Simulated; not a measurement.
In PBE in a plane-wave PAW code, Zr in the hcp (Mg type) structure (P6_3/mmc) relaxes to a = 3.232 Å, c = 5.171 Å. Zr has 12 nearest neighbours from 3.19 Å (anticuboctahedral).

Electronic character: metallic (no gap).

Measured, for comparison: V (Å³/atom) 23.18 [static lattice; 0 K; as given in K. Lejaeghere, V. Van Speybroeck, G. Van Oost et al., Critical reviews in solid state and materials sciences (2013), arXiv:1204.2733] against 23.38. The calculation is for a static lattice.

The cell was relaxed with PBE under the symmetry of its start. The run is not spin-polarised. Axis ratios of metals converge slowly with the k-mesh, so a and c are less sure than the volume. Spin–orbit coupling is left out wherever it is not named.

Potentials: the later of the program's two PAW sets.
